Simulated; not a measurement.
**BH4+ (singlet): r2SCANh, wB97M-V, B2PLYP over a scan of the scale of all distances, cc-pVDZ**

Aim: run BH4+ (singlet) with these functionals over a scan of the scale of all distances, and hold them against the top wave-function level at the same points.

Method: cc-pVDZ, all electrons in the functionals, frozen cores in the correlation of double hybrids and RPA; program: unnamed code, Gaussian basis.

The runs, in order: r2SCANh, wB97M-V, B2PLYP, at 0.872; 1.000; 1.105; 1.317; 1.523; 1.718; 1.993; 2.369.

13 further runs of the same task are left out: 7 that didn't finish, 6 set aside as unsound or not needed.

### Step 1. The geometry

The geometry derives from a PBE0/def2-TZVP stationary point (not a proven minimum). All distances are scaled together.

5 atoms, charge 1, spin multiplicity 1.

Atoms are counted from 1 here; the program's logs count them from 0.

Bond lengths: B1–H2 1.210 Å, B1–H3 1.210 Å, B1–H4 1.210 Å, B1–H5 1.210 Å. Angles: H2–B1–H3 90.0°, H2–B1–H4 90.0°, H2–B1–H5 180.0°, H3–B1–H4 180.0°, H3–B1–H5 90.0°, H4–B1–H5 90.0°.

Coordinates:

```xyz
5
BH4
B     0.0000    0.0000    0.0000
H    -0.0156    0.8614    0.8498
H    -0.0213   -0.8500    0.8612
H     0.0213    0.8500   -0.8612
H     0.0156   -0.8614   -0.8498
```

No dispersion term is added; wB97M-V holds VV10 nonlocal correlation.

The geometry shown and the zero of energy belong to the point 1.000. The yardstick, FCI, and other wave-function levels (R restricted, U unrestricted, valence and pair active spaces) come from earlier runs.

### Step 2. r2SCANh, 0.872

in.yaml reads:

```yaml
crystal:
  periodic: [false, false, false]
  atoms:
    - {symbol: B, position_ang: [0.000000, 0.000000, 0.000000]}
    - {symbol: H, position_ang: [-0.013588, 0.751164, 0.741054]}
    - {symbol: H, position_ang: [-0.018594, -0.741171, 0.750941]}
    - {symbol: H, position_ang: [0.018594, 0.741171, -0.750941]}
    - {symbol: H, position_ang: [0.013588, -0.751164, -0.741054]}
basis:
  gaussian: {orbitals: cc-pVDZ}
total_charge: 1
hamiltonian: {xc: {name: r2SCANh}}
```

Launch:

```sh
> dft run in.yaml --threads 1 --pin off --events-out ev --progress --plain --max-ram 2393MiB
```

Log, shortened:

```text
Functional definition: r2SCANh
  name "r2SCANh"
  cite "Bursch, Neugebauer, Ehlert & Grimme, J. Chem. Phys. 156, 134105 (2022) doi:10.1063/5.0086040"
  cite "Furness, Kaplan, Ning, Perdew & Sun, J. Phys. Chem. Lett. 11, 8208 (2020) doi:10.1021/acs.jpclett.0c02405"
  cite "Furness, Kaplan, Ning, Perdew & Sun, J. Phys. Chem. Lett. 11, 9248 (2020) doi:10.1021/acs.jpclett.0c03077"
  parent r2scan
[...]
386 factors; their error is unknown
[...]
mean field -727.06473978 eV, -26.7191363649 hartree, gradient 1.5e-5 eV, S^2 0.000000; 0 other end points of the search recorded, 0 dependent functions left out
reference -727.06474659 eV, -26.7191366151 hartree; 4, 4 occupied and 30, 30 virtual orbitals, 386 factors
Total energy: -727.06474659 eV, -26.7191366151 hartree
```

Wall time 0.78 s (1 thread of Arm Neoverse V1, shared host).

### Step 3. r2SCANh, 1.000

in.yaml reads:

```yaml
crystal:
  periodic: [false, false, false]
  atoms:
    - {symbol: B, position_ang: [0.000000, 0.000000, 0.000000]}
    - {symbol: H, position_ang: [-0.015583, 0.861426, 0.849833]}
    - {symbol: H, position_ang: [-0.021323, -0.849967, 0.861171]}
    - {symbol: H, position_ang: [0.021323, 0.849967, -0.861171]}
    - {symbol: H, position_ang: [0.015583, -0.861426, -0.849833]}
basis:
  gaussian: {orbitals: cc-pVDZ}
total_charge: 1
hamiltonian: {xc: {name: r2SCANh}}
```

The command is unchanged.

Log, shortened:

```text
Functional definition: r2SCANh
  name "r2SCANh"
  cite "Bursch, Neugebauer, Ehlert & Grimme, J. Chem. Phys. 156, 134105 (2022) doi:10.1063/5.0086040"
  cite "Furness, Kaplan, Ning, Perdew & Sun, J. Phys. Chem. Lett. 11, 8208 (2020) doi:10.1021/acs.jpclett.0c02405"
  cite "Furness, Kaplan, Ning, Perdew & Sun, J. Phys. Chem. Lett. 11, 9248 (2020) doi:10.1021/acs.jpclett.0c03077"
  parent r2scan
[...]
386 factors; their error is unknown
[...]
mean field -728.55779115 eV, -26.7740049904 hartree, gradient 1.4e-5 eV, S^2 0.000000; 0 other end points of the search recorded, 0 dependent functions left out
reference -728.55779791 eV, -26.7740052389 hartree; 4, 4 occupied and 30, 30 virtual orbitals, 386 factors
Total energy: -728.55779791 eV, -26.7740052389 hartree
```

It took 0.75 s on 1 thread of Arm Neoverse V1, shared host.

### Step 4. r2SCANh, 1.105

in.yaml reads:

```yaml
crystal:
  periodic: [false, false, false]
  atoms:
    - {symbol: B, position_ang: [0.000000, 0.000000, 0.000000]}
    - {symbol: H, position_ang: [-0.017219, 0.951876, 0.939065]}
    - {symbol: H, position_ang: [-0.023562, -0.939213, 0.951594]}
    - {symbol: H, position_ang: [0.023562, 0.939213, -0.951594]}
    - {symbol: H, position_ang: [0.017219, -0.951876, -0.939065]}
basis:
  gaussian: {orbitals: cc-pVDZ}
total_charge: 1
hamiltonian: {xc: {name: r2SCANh}}
```

Launched as before.

Log, shortened:

```text
Functional definition: r2SCANh
  name "r2SCANh"
  cite "Bursch, Neugebauer, Ehlert & Grimme, J. Chem. Phys. 156, 134105 (2022) doi:10.1063/5.0086040"
  cite "Furness, Kaplan, Ning, Perdew & Sun, J. Phys. Chem. Lett. 11, 8208 (2020) doi:10.1021/acs.jpclett.0c02405"
  cite "Furness, Kaplan, Ning, Perdew & Sun, J. Phys. Chem. Lett. 11, 9248 (2020) doi:10.1021/acs.jpclett.0c03077"
  parent r2scan
[...]
386 factors; their error is unknown
[...]
mean field -728.05624468 eV, -26.7555734977 hartree, gradient 1.1e-5 eV, S^2 0.000000; 0 other end points of the search recorded, 0 dependent functions left out
reference -728.05625160 eV, -26.7555737519 hartree; 4, 4 occupied and 30, 30 virtual orbitals, 386 factors
Total energy: -728.05625160 eV, -26.7555737519 hartree
```

Wall time 0.81 s (1 thread of Arm Neoverse V1, shared host).

From 1.000: +48.4 kJ/mol.

### Step 5. r2SCANh, 1.317

in.yaml reads:

```yaml
crystal:
  periodic: [false, false, false]
  atoms:
    - {symbol: B, position_ang: [0.000000, 0.000000, 0.000000]}
    - {symbol: H, position_ang: [-0.020523, 1.134498, 1.119230]}
    - {symbol: H, position_ang: [-0.028082, -1.119406, 1.134162]}
    - {symbol: H, position_ang: [0.028082, 1.119406, -1.134162]}
    - {symbol: H, position_ang: [0.020523, -1.134498, -1.119230]}
basis:
  gaussian: {orbitals: cc-pVDZ}
total_charge: 1
magnetization: {spin_polarized: true, initial_magnetization: 0}
hamiltonian: {xc: {name: r2SCANh}}
```

Same command.

Log, shortened:

```text
Functional definition: r2SCANh
  name "r2SCANh"
  cite "Bursch, Neugebauer, Ehlert & Grimme, J. Chem. Phys. 156, 134105 (2022) doi:10.1063/5.0086040"
  cite "Furness, Kaplan, Ning, Perdew & Sun, J. Phys. Chem. Lett. 11, 8208 (2020) doi:10.1021/acs.jpclett.0c02405"
  cite "Furness, Kaplan, Ning, Perdew & Sun, J. Phys. Chem. Lett. 11, 9248 (2020) doi:10.1021/acs.jpclett.0c03077"
  parent r2scan
[...]
386 factors; their error is unknown
[...]
mean field -725.12903369 eV, -26.6480004781 hartree, gradient 3.6e-6 eV, S^2 0.000000; 2 other end points of the search recorded, 0 dependent functions left out
reference -725.12904188 eV, -26.6480007788 hartree; 4, 4 occupied and 30, 30 virtual orbitals, 386 factors
Total energy: -725.12904188 eV, -26.6480007788 hartree
```

Run time: 1.5 s. Hardware: 1 thread of Arm Neoverse V1, shared host.

From the report: ⟨S²⟩ of the determinant 0.000 (pure singlet: 0.00).

From 1.000: +330.8 kJ/mol.

### Step 6. r2SCANh, 1.523

in.yaml reads:

```yaml
crystal:
  periodic: [false, false, false]
  atoms:
    - {symbol: B, position_ang: [0.000000, 0.000000, 0.000000]}
    - {symbol: H, position_ang: [-0.023733, 1.311952, 1.294296]}
    - {symbol: H, position_ang: [-0.032475, -1.294500, 1.311563]}
    - {symbol: H, position_ang: [0.032475, 1.294500, -1.311563]}
    - {symbol: H, position_ang: [0.023733, -1.311952, -1.294296]}
basis:
  gaussian: {orbitals: cc-pVDZ}
total_charge: 1
magnetization: {spin_polarized: true, initial_magnetization: 0}
hamiltonian: {xc: {name: r2SCANh}}
```

Launched as before.

Log, shortened:

```text
Functional definition: r2SCANh
  name "r2SCANh"
  cite "Bursch, Neugebauer, Ehlert & Grimme, J. Chem. Phys. 156, 134105 (2022) doi:10.1063/5.0086040"
  cite "Furness, Kaplan, Ning, Perdew & Sun, J. Phys. Chem. Lett. 11, 8208 (2020) doi:10.1021/acs.jpclett.0c02405"
  cite "Furness, Kaplan, Ning, Perdew & Sun, J. Phys. Chem. Lett. 11, 9248 (2020) doi:10.1021/acs.jpclett.0c03077"
  parent r2scan
[...]
386 factors; their error is unknown
[...]
mean field -721.83475056 eV, -26.5269378059 hartree, gradient 4.0e-5 eV, S^2 0.600569; 7 other end points of the search recorded, 0 dependent functions left out
reference -721.83476032 eV, -26.5269381645 hartree; 4, 4 occupied and 30, 30 virtual orbitals, 386 factors
Total energy: -721.83476032 eV, -26.5269381645 hartree
```

Run time: 3.3 s. Hardware: 1 thread of Arm Neoverse V1, shared host.

From the report: ⟨S²⟩ of the determinant 0.601 (pure singlet: 0.00). The determinant is far from a pure spin state, so its energy mixes those of several spin states (harmless only where they are near-degenerate, as at dissociation).

From 1.000: +648.7 kJ/mol.

### Step 7. r2SCANh, 1.718

in.yaml reads:

```yaml
crystal:
  periodic: [false, false, false]
  atoms:
    - {symbol: B, position_ang: [0.000000, 0.000000, 0.000000]}
    - {symbol: H, position_ang: [-0.026772, 1.479930, 1.460013]}
    - {symbol: H, position_ang: [-0.036633, -1.460243, 1.479492]}
    - {symbol: H, position_ang: [0.036633, 1.460243, -1.479492]}
    - {symbol: H, position_ang: [0.026772, -1.479930, -1.460013]}
basis:
  gaussian: {orbitals: cc-pVDZ}
total_charge: 1
magnetization: {spin_polarized: true, initial_magnetization: 0}
hamiltonian: {xc: {name: r2SCANh}}
```

Same command.

Log, shortened:

```text
Functional definition: r2SCANh
  name "r2SCANh"
  cite "Bursch, Neugebauer, Ehlert & Grimme, J. Chem. Phys. 156, 134105 (2022) doi:10.1063/5.0086040"
  cite "Furness, Kaplan, Ning, Perdew & Sun, J. Phys. Chem. Lett. 11, 8208 (2020) doi:10.1021/acs.jpclett.0c02405"
  cite "Furness, Kaplan, Ning, Perdew & Sun, J. Phys. Chem. Lett. 11, 9248 (2020) doi:10.1021/acs.jpclett.0c03077"
  parent r2scan
[...]
386 factors; their error is unknown
[...]
mean field -719.71443600 eV, -26.4490176830 hartree, gradient 1.1e-5 eV, S^2 1.325026; 7 other end points of the search recorded, 0 dependent functions left out
reference -719.71444669 eV, -26.4490180759 hartree; 4, 4 occupied and 30, 30 virtual orbitals, 386 factors
Total energy: -719.71444669 eV, -26.4490180759 hartree
```

Wall time 3.6 s (1 thread of Arm Neoverse V1, shared host).

From the report: ⟨S²⟩ of the determinant 1.325 (pure singlet: 0.00). The determinant is far from a pure spin state, so its energy mixes those of several spin states (harmless only where they are near-degenerate, as at dissociation).

From 1.000: +853.3 kJ/mol.

### Step 8. r2SCANh, 1.993

in.yaml reads:

```yaml
crystal:
  periodic: [false, false, false]
  atoms:
    - {symbol: B, position_ang: [0.000000, 0.000000, 0.000000]}
    - {symbol: H, position_ang: [-0.031057, 1.716822, 1.693717]}
    - {symbol: H, position_ang: [-0.042497, -1.693984, 1.716314]}
    - {symbol: H, position_ang: [0.042497, 1.693984, -1.716314]}
    - {symbol: H, position_ang: [0.031057, -1.716822, -1.693717]}
basis:
  gaussian: {orbitals: cc-pVDZ}
total_charge: 1
magnetization: {spin_polarized: true, initial_magnetization: 0}
hamiltonian: {xc: {name: r2SCANh}}
```

The command is unchanged.

Log, shortened:

```text
Functional definition: r2SCANh
  name "r2SCANh"
  cite "Bursch, Neugebauer, Ehlert & Grimme, J. Chem. Phys. 156, 134105 (2022) doi:10.1063/5.0086040"
  cite "Furness, Kaplan, Ning, Perdew & Sun, J. Phys. Chem. Lett. 11, 8208 (2020) doi:10.1021/acs.jpclett.0c02405"
  cite "Furness, Kaplan, Ning, Perdew & Sun, J. Phys. Chem. Lett. 11, 9248 (2020) doi:10.1021/acs.jpclett.0c03077"
  parent r2scan
[...]
386 factors; their error is unknown
[...]
mean field -718.02287479 eV, -26.3868539550 hartree, gradient 2.3e-5 eV, S^2 1.806433; 10 other end points of the search recorded, 0 dependent functions left out
reference -718.02288653 eV, -26.3868543866 hartree; 4, 4 occupied and 30, 30 virtual orbitals, 386 factors
Total energy: -718.02288653 eV, -26.3868543866 hartree
```

It took 6 s on 1 thread of Arm Neoverse V1, shared host.

From the report: ⟨S²⟩ of the determinant 1.806 (pure singlet: 0.00). The determinant is far from a pure spin state, so its energy mixes those of several spin states (harmless only where they are near-degenerate, as at dissociation).

From 1.000: +1016.5 kJ/mol.

### Step 9. r2SCANh, 2.369

in.yaml reads:

```yaml
crystal:
  periodic: [false, false, false]
  atoms:
    - {symbol: B, position_ang: [0.000000, 0.000000, 0.000000]}
    - {symbol: H, position_ang: [-0.036916, 2.040719, 2.013254]}
    - {symbol: H, position_ang: [-0.050514, -2.013572, 2.040114]}
    - {symbol: H, position_ang: [0.050514, 2.013572, -2.040114]}
    - {symbol: H, position_ang: [0.036916, -2.040719, -2.013254]}
basis:
  gaussian: {orbitals: cc-pVDZ}
total_charge: 1
magnetization: {spin_polarized: true, initial_magnetization: 0}
hamiltonian: {xc: {name: r2SCANh}}
```

Same command.

Log, shortened:

```text
Functional definition: r2SCANh
  name "r2SCANh"
  cite "Bursch, Neugebauer, Ehlert & Grimme, J. Chem. Phys. 156, 134105 (2022) doi:10.1063/5.0086040"
  cite "Furness, Kaplan, Ning, Perdew & Sun, J. Phys. Chem. Lett. 11, 8208 (2020) doi:10.1021/acs.jpclett.0c02405"
  cite "Furness, Kaplan, Ning, Perdew & Sun, J. Phys. Chem. Lett. 11, 9248 (2020) doi:10.1021/acs.jpclett.0c03077"
  parent r2scan
[...]
386 factors; their error is unknown
[...]
mean field -716.97920231 eV, -26.3484996990 hartree, gradient 4.4e-5 eV, S^2 1.975704; 14 other end points of the search recorded, 0 dependent functions left out
reference -716.97921576 eV, -26.3485001932 hartree; 4, 4 occupied and 30, 30 virtual orbitals, 386 factors
Total energy: -716.97921576 eV, -26.3485001932 hartree
```

It took 8.5 s on 1 thread of Arm Neoverse V1, shared host.

From the report: ⟨S²⟩ of the determinant 1.976 (pure singlet: 0.00). The determinant is far from a pure spin state, so its energy mixes those of several spin states (harmless only where they are near-degenerate, as at dissociation).

From 1.000: +1117.2 kJ/mol.

### Step 10. wB97M-V, 0.872

in.yaml reads:

```yaml
crystal:
  periodic: [false, false, false]
  atoms:
    - {symbol: B, position_ang: [0.000000, 0.000000, 0.000000]}
    - {symbol: H, position_ang: [-0.013588, 0.751164, 0.741054]}
    - {symbol: H, position_ang: [-0.018594, -0.741171, 0.750941]}
    - {symbol: H, position_ang: [0.018594, 0.741171, -0.750941]}
    - {symbol: H, position_ang: [0.013588, -0.751164, -0.741054]}
basis:
  gaussian: {orbitals: cc-pVDZ}
total_charge: 1
hamiltonian: {xc: {name: wB97M-V}}
output: {forces: true, orbitals: {seedname: orbitals}}
```

Same command.

Log, shortened:

```text
Functional definition: wB97M-V
  name "wB97M-V"
  cite "Mardirossian & Head-Gordon, J. Chem. Phys. 144, 214110 (2016) doi:10.1063/1.4952647"
  cite "Becke, J. Chem. Phys. 107, 8554 (1997) doi:10.1063/1.475007"
  cite "Vydrov & Van Voorhis, J. Chem. Phys. 133, 244103 (2010) doi:10.1063/1.3521275"
  # Of w^i u^j: cxij and so on, Table III.
[...]
  gx(w, u) = 1 - cx + cx01*u + cx10*w
[...]
Atom 1 at    -0.013588     0.751164     0.741054 Å, force    -0.067055     3.706884     3.656995 eV/Å
Atom 2 at    -0.018594    -0.741171     0.750941 Å, force    -0.091759    -3.657578     3.705794 eV/Å
Atom 3 at     0.018594     0.741171    -0.750941 Å, force     0.091759     3.657578    -3.705794 eV/Å
Atom 4 at     0.013588    -0.751164    -0.741054 Å, force     0.067055    -3.706884    -3.656995 eV/Å
Dipole moment:     0.000000    -0.000000    -0.000000 e Å
```

It took 1.6 s on 1 thread of Arm Neoverse V1, shared host.

### Step 11. wB97M-V, 1.000

in.yaml reads:

```yaml
crystal:
  periodic: [false, false, false]
  atoms:
    - {symbol: B, position_ang: [0.000000, 0.000000, 0.000000]}
    - {symbol: H, position_ang: [-0.015583, 0.861426, 0.849833]}
    - {symbol: H, position_ang: [-0.021323, -0.849967, 0.861171]}
    - {symbol: H, position_ang: [0.021323, 0.849967, -0.861171]}
    - {symbol: H, position_ang: [0.015583, -0.861426, -0.849833]}
basis:
  gaussian: {orbitals: cc-pVDZ}
total_charge: 1
hamiltonian: {xc: {name: wB97M-V}}
output: {forces: true, orbitals: {seedname: orbitals}}
```

The command is unchanged.

Log, shortened:

```text
Functional definition: wB97M-V
  name "wB97M-V"
  cite "Mardirossian & Head-Gordon, J. Chem. Phys. 144, 214110 (2016) doi:10.1063/1.4952647"
  cite "Becke, J. Chem. Phys. 107, 8554 (1997) doi:10.1063/1.475007"
  cite "Vydrov & Van Voorhis, J. Chem. Phys. 133, 244103 (2010) doi:10.1063/1.3521275"
  # Of w^i u^j: cxij and so on, Table III.
[...]
  gx(w, u) = 1 - cx + cx01*u + cx10*w
[...]
Atom 1 at    -0.015583     0.861426     0.849833 Å, force    -0.001756     0.097079     0.095773 eV/Å
Atom 2 at    -0.021323    -0.849967     0.861171 Å, force    -0.002403    -0.095786     0.097048 eV/Å
Atom 3 at     0.021323     0.849967    -0.861171 Å, force     0.002403     0.095786    -0.097048 eV/Å
Atom 4 at     0.015583    -0.861426    -0.849833 Å, force     0.001756    -0.097079    -0.095773 eV/Å
Dipole moment:     0.000000     0.000000     0.000000 e Å
```

Wall time 1.6 s (1 thread of Arm Neoverse V1, shared host).

### Step 12. wB97M-V, 1.105

in.yaml reads:

```yaml
crystal:
  periodic: [false, false, false]
  atoms:
    - {symbol: B, position_ang: [0.000000, 0.000000, 0.000000]}
    - {symbol: H, position_ang: [-0.017219, 0.951876, 0.939065]}
    - {symbol: H, position_ang: [-0.023562, -0.939213, 0.951594]}
    - {symbol: H, position_ang: [0.023562, 0.939213, -0.951594]}
    - {symbol: H, position_ang: [0.017219, -0.951876, -0.939065]}
basis:
  gaussian: {orbitals: cc-pVDZ}
total_charge: 1
hamiltonian: {xc: {name: wB97M-V}}
output: {orbitals: {seedname: orbitals}}
```

The command is unchanged.

Log:

```text
Functional definition: wB97M-V
  name "wB97M-V"
  cite "Mardirossian & Head-Gordon, J. Chem. Phys. 144, 214110 (2016) doi:10.1063/1.4952647"
  cite "Becke, J. Chem. Phys. 107, 8554 (1997) doi:10.1063/1.475007"
  cite "Vydrov & Van Voorhis, J. Chem. Phys. 133, 244103 (2010) doi:10.1063/1.3521275"
  # Of w^i u^j: cxij and so on, Table III.
  parameter omega = 0.3/bohr
  parameter cx = 0.15
  parameter cx01 = 1.007
  parameter cx10 = 0.259
  parameter css00 = 0.443
  parameter css04 = -1.437
  parameter css10 = -4.535
  parameter css20 = -3.390
  parameter css43 = 4.278
  parameter cos00 = 1.000
  parameter cos10 = 1.358
  parameter cos20 = 2.924
  parameter cos21 = -8.812
  parameter cos60 = -1.390
  parameter cos61 = 9.142
  parameter b = 6.0
  parameter c = 0.01
  gx(w, u) = 1 - cx + cx01*u + cx10*w
  gss(w, u) = css00 + css04*u^4 + css10*w + css20*w^2 + css43*w^4*u^3
  gos(w, u) = cos00 + cos10*w + (cos20 + cos21*u)*w^2 + (cos60 + cos61*u)*w^6
  exchange = spin_sum(e_x_unif_sr(omega)*gx(b97_w, b97_u_x)) + cx*exact_x_sr(omega) + exact_x_lr(omega)
  correlation = spin_sum(e_c_pw_mod_same_spin*gss(b97_w, b97_u_same))
      + integral(e_c_pw_mod_opposite_spin*gos(b97_w_opposite, b97_u_opposite)) + vv10(b, c)
386 factors; their error is unknown
126 factors; integrals over basis functions are off by at most 1.4e-5 eV
mean field evaluation 1: about -727.1084 eV, gradient 1.2e1 eV
mean field evaluation 2: about -727.5300 eV, gradient 3.5e0 eV
mean field evaluation 4: about -727.5746 eV, gradient 3.1e-2 eV
mean field evaluation 8: about -727.5586 eV, gradient 4.0e-4 eV
mean field -727.55860638 eV, -26.7372856276 hartree, gradient 2.4e-5 eV, S^2 0.000000; 0 other end points of the search recorded, 0 dependent functions left out
reference -727.55863747 eV, -26.7372867702 hartree; 4, 4 occupied and 30, 30 virtual orbitals, 386 factors
Total energy: -727.55863747 eV, -26.7372867702 hartree
```

It took 1.8 s on 1 thread of Arm Neoverse V1, shared host.

From 1.000: +49.6 kJ/mol.

(Part 1 of 3 ends here.)
